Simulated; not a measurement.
**H₂O+ (doublet): a spread of methods, bases and active spaces at scale of all distances = 1.723**

What do other methods, bases and active spaces give for H₂O+ (doublet) at this geometry, and how long do they take?

Method: the settings change from run to run; program: unnamed code, Gaussian basis.

## 1. The geometry

The geometry derives from a PBE0/def2-TZVP stationary point (not a proven minimum). All distances are scaled together.

3 atoms, charge 1, spin multiplicity 2.

Atoms are counted from 1 here; the program's logs count them from 0.

No contacts short enough for the rule that draws bonds.

## 2. HF/def2-SVP

Input file in.yaml:

```yaml
crystal:
  periodic: [false, false, false]
  atoms:
    - {symbol: O, position_ang: [0.000000, -0.111318, 0.000000]}
    - {symbol: H, position_ang: [0.000000, 0.883493, -1.414824]}
    - {symbol: H, position_ang: [0.000000, 0.883493, 1.414824]}
basis:
  gaussian: {orbitals: def2-SVP, fitting: {mean_field: def2-universal-jkfit}}
total_charge: 1
magnetization: {spin_polarized: false, initial_magnetization: 1}
hamiltonian: {xc: hf}
accuracy: high
output: {forces: true, orbitals: {seedname: orbitals}}
```

Launch:

```bash
$ dft run in.yaml --threads 1 --pin off --events-out ev --progress --plain --max-ram 2393MiB
```

The program printed:

```text
Functional definition: HF
  name "HF"
  cite "Fock, Z. Phys. 61, 126 (1930) doi:10.1007/BF01340294"
  parent pbe
  exchange = exact_x
  correlation = 0
113 factors; integrals over basis functions are off by at most 5.7e-1 eV
mean field evaluation 1: about -2041.9211 eV, gradient 5.0e1 eV
mean field evaluation 2: about -2029.4249 eV, gradient 7.1e1 eV
mean field evaluation 4: about -2048.6796 eV, gradient 5.3e0 eV
mean field evaluation 8: about -2048.8118 eV, gradient 4.4e-8 eV
mean field evaluation 16: about -2044.4508 eV, gradient 1.2e-1 eV
mean field evaluation 32: about -2048.2022 eV, gradient 1.2e1 eV
mean field evaluation 64: about -2047.6253 eV, gradient 5.7e-2 eV
mean field -2048.81178243 eV, -75.2924442700 hartree, gradient 4.4e-8 eV, S^2 0.750000; 3 other end points of the search recorded, 0 dependent functions left out
the calculation of the forces begins
reference -2048.81178243 eV, -75.2924442700 hartree; 5, 4 occupied and 19, 20 virtual orbitals, 113 factors
Total energy: -2048.81178243 eV, -75.2924442700 hartree
Atom 0 at     0.000000    -0.111318     0.000000 Å, force     0.000000     5.756665    -0.000000 eV/Å
Atom 1 at     0.000000     0.883493    -1.414824 Å, force    -0.000000    -2.878332     3.922173 eV/Å
Atom 2 at     0.000000     0.883493     1.414824 Å, force    -0.000000    -2.878332    -3.922173 eV/Å
Dipole moment:     0.000000     0.997812     0.000000 e Å
```

Wall time 0.15 s (1 thread of AMD EPYC 7R13, shared host).

## 3. MP2 on ROHF/cc-pVDZ

Input file in.yaml:

```yaml
crystal:
  periodic: [false, false, false]
  atoms:
    - {symbol: O, position_ang: [0.000000, -0.111318, 0.000000]}
    - {symbol: H, position_ang: [0.000000, 0.883493, -1.414824]}
    - {symbol: H, position_ang: [0.000000, 0.883493, 1.414824]}
basis:
  gaussian: {orbitals: cc-pVDZ, fitting: {mean_field: def2-universal-jkfit}}
total_charge: 1
magnetization: {spin_polarized: false, initial_magnetization: 1}
correlation: {method: mp2, electrons: all}
scf: {lower_state_search: light}
```

The command is unchanged.

The program printed:

```text
Functional definition: HF
  name "HF"
  cite "Fock, Z. Phys. 61, 126 (1930) doi:10.1007/BF01340294"
  parent pbe
  exchange = exact_x
  correlation = 0
113 factors; integrals over basis functions are off by at most 5.9e-1 eV
mean field evaluation 1: about -2043.8827 eV, gradient 5.1e1 eV
mean field evaluation 2: about -2031.6384 eV, gradient 7.1e1 eV
mean field evaluation 4: about -2050.6524 eV, gradient 5.2e0 eV
mean field evaluation 8: about -2050.7829 eV, gradient 7.3e-7 eV
mean field evaluation 16: about -2050.6108 eV, gradient 5.9e0 eV
mean field evaluation 32: about -2043.8811 eV, gradient 5.4e1 eV
mean field -2050.78289741 eV, -75.3648814092 hartree, gradient 7.3e-7 eV, S^2 0.750000; 5 other end points of the search recorded, 0 dependent functions left out
unrestricted determinant -2052.27951323 eV, -75.4198810262 hartree, S^2 1.8421
reference -2050.78289741 eV, -75.3648814092 hartree; 5, 4 occupied and 19, 20 virtual orbitals, 113 factors
second order -5.40374511 eV of doubles, -0.08856559 eV of singles
Total energy: -2056.27520812 eV, -75.5667201049 hartree
```

It took 0.15 s on 1 thread of AMD EPYC 7R13, shared host.

## 4. NEVPT2(3,9)/def2-SVP

Input file in.yaml:

```yaml
crystal:
  periodic: [false, false, false]
  atoms:
    - {symbol: O, position_ang: [0.000000, -0.111318, 0.000000]}
    - {symbol: H, position_ang: [0.000000, 0.883493, -1.414824]}
    - {symbol: H, position_ang: [0.000000, 0.883493, 1.414824]}
basis:
  gaussian: {orbitals: def2-SVP}
total_charge: 1
magnetization: {spin_polarized: false, initial_magnetization: 1}
correlation: {method: sc_nevpt2, electrons: valence, active_space: {window: {electrons: 3, orbitals: 9}, states: [{multiplicity: 2, weights: [0.5, 0.5, 1, 0.5]}]}}
scf: {lower_state_search: off}
output: {forces: true}
```

Launched as before.

The program printed, cut to the lines that bear on the results:

```text
Functional definition: HF
  name "HF"
  cite "Fock, Z. Phys. 61, 126 (1930) doi:10.1007/BF01340294"
  parent pbe
[...]
370 factors; integrals over basis functions are off by at most 2.1e-7 eV
[...]
mean field -2048.81202373 eV, -75.2924531375 hartree, gradient 1.2e-6 eV, S^2 0.750000; 0 other end points of the search recorded, 0 dependent functions left out
reference -2048.81202373 eV, -75.2924531375 hartree; 5, 4 occupied and 19, 20 virtual orbitals, 370 factors
state -2050.46644247 eV, -75.3532519049 hartree
state -2047.77348595 eV, -75.2542875778 hartree
state -2046.26055244 eV, -75.1986882970 hartree
state -2045.33739783 eV, -75.1647629908 hartree
state -2050.46644247 eV, -75.3532519049 hartree; corrected -2053.80127340 eV, -75.4758046811 hartree
state -2047.77348595 eV, -75.2542875778 hartree; corrected -2051.25803899 eV, -75.3823425402 hartree
state -2046.26055244 eV, -75.1986882970 hartree; corrected -2049.46773581 eV, -75.3165501118 hartree
state -2045.33739783 eV, -75.1647629908 hartree; corrected -2048.89546274 eV, -75.2955194643 hartree
[...]
WARN: the results are in doubt because the forces break the atoms' symmetry
Total energy: -2050.57804935 eV, -75.3573533818 hartree
Atom 0 at     0.000000    -0.111318     0.000000 Å, force    -0.000000     1.823289    -2.633569 eV/Å
Atom 1 at     0.000000     0.883493    -1.414824 Å, force     0.000000    -1.837521     2.023879 eV/Å
Atom 2 at     0.000000     0.883493     1.414824 Å, force     0.000000     0.014232     0.609690 eV/Å
Dipole moment:     0.013644     0.743208    -0.857772 e Å
In doubt: the forces break the atoms' symmetry
Checks for a lower state left out: stability, starts, cluster_reference, orbital_swaps, neighbouring_geometries, increment
```

Run time: 3.8 s. Hardware: 1 thread of AMD EPYC 7R13, shared host.

From the report: 324 determinants; active occupations (of the averaged states) 1.19, 1.15, 0.50, 0.16, 0.01, 0.00, 0.00, 0.00, 0.00. The program marks this result as in doubt; its last lines say why.

## 5. CCSDT(Q)/B/cc-pVDZ

Input file in.yaml:

```yaml
crystal:
  periodic: [false, false, false]
  atoms:
    - {symbol: O, position_ang: [0.000000, -0.111318, 0.000000]}
    - {symbol: H, position_ang: [0.000000, 0.883493, -1.414824]}
    - {symbol: H, position_ang: [0.000000, 0.883493, 1.414824]}
basis:
  gaussian: {orbitals: cc-pVDZ}
total_charge: 1
magnetization: {spin_polarized: true, initial_magnetization: 1}
hamiltonian: {xc: {name: r2SCAN}}
correlation: {method: ccsdt_q_b, electrons: valence}
accuracy: high
scf: {lower_state_search: off}
```

Launched as before.

The program printed, cut to the lines that bear on the results:

```text
Functional definition: r2SCAN
  name "r2SCAN"
  cite "Furness, Kaplan, Ning, Perdew & Sun, J. Phys. Chem. Lett. 11, 8208 (2020) doi:10.1021/acs.jpclett.0c02405"
  cite "Furness, Kaplan, Ning, Perdew & Sun, J. Phys. Chem. Lett. 11, 9248 (2020) doi:10.1021/acs.jpclett.0c03077"
  parent r2scan
[...]
417 factors; integrals over basis functions are off by at most 3.0e-9 eV
[...]
mean field -2061.00515570 eV, -75.7405424727 hartree, gradient 2.3e-8 eV, S^2 1.148392; 0 other end points of the search recorded, 0 dependent functions left out
1 core orbitals not correlated: weight in the atoms' cores, before any rotation towards them, 1.000 or more for the frozen orbitals, at most 0.000 for the correlated occupied ones
reference -2051.46985658 eV, -75.3901266931 hartree; 4, 3 occupied and 19, 20 virtual orbitals, 417 factors
second order -4.74575057 eV of doubles, -0.26254174 eV of singles
cycle   1  -4.89758896 eV  change    1.2e-1 eV  update   8.5e-2
[...]
cycle  41  -5.66822865 eV  change  -5.9e-10 eV  update  2.4e-10
perturbative correction -0.03224248 eV, -0.0011848892 hartree
Total energy: -2057.17032771 eV, -75.5996151432 hartree
Checks for a lower state left out: stability, starts, cluster_reference, orbital_swaps, neighbouring_geometries, increment
```

It took 5.5 s on 1 thread of AMD EPYC 7R13, shared host.

From the report: ⟨S²⟩ of the determinant 1.148 (pure doublet: 0.75); correlation -5.7005 eV; T1 0.060; largest double amplitude 0.15. The orbitals are Kohn-Sham ones, so correlation energy and T1 don't compare with those on Hartree-Fock orbitals.

## 6. All runs side by side

Where basis and cores are those of an earlier FCI/cc-pVDZ run (-2057.1711 eV), and the state is the same kind, the miss against it is given. † marks a result that the program doubts.

```
                                          level  correlated  functions  energy (eV)  from FCI (meV)    time
                                    HF/def2-SVP                     24   -2048.8118                  0.15 s
                            MP2 on ROHF/cc-pVDZ         all         24   -2056.2752                  0.15 s
NEVPT2(3,9)/def2-SVP (mean of several states) †     valence         24   -2050.5780                   3.8 s
        CCSDT(Q)/B/cc-pVDZ (on r2SCAN orbitals)     valence         24   -2057.1703             0.7   5.5 s
```

## 7. What came out

```
quantity                                           value
    runs                                               4
quickest                             HF/def2-SVP, 0.15 s
 slowest  CCSDT(Q)/B/cc-pVDZ (on r2SCAN orbitals), 5.5 s
```

In words: Total energies in different bases, with other cores or another treatment of relativity can't be set against each other. CCSDT(Q)/B/cc-pVDZ (on r2SCAN orbitals) took 37 times as long as HF/def2-SVP; the jobs differ in more than the method. Cores frozen from Kohn-Sham orbitals shift the total energy.
